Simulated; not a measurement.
In the unnamed program at the PBE level (PAW), Al in the fcc (Cu type) structure (Fm-3m) relaxes to a = 4.040 Å. Al has 12 nearest neighbours from 2.86 Å (cuboctahedral).

Electronic character: metallic (no gap).

Measured, for comparison: a (Å) 4.018 [static lattice; 0 K; as given in Daniel Mejia-Rodriguez, S. B. Trickey, Physical review. B. (2018), arXiv:1807.09216] against 4.040. The calculation is for a static lattice.

Symmetry was held in the PBE relaxation.

Potentials: the earlier of the program's two PAW sets.
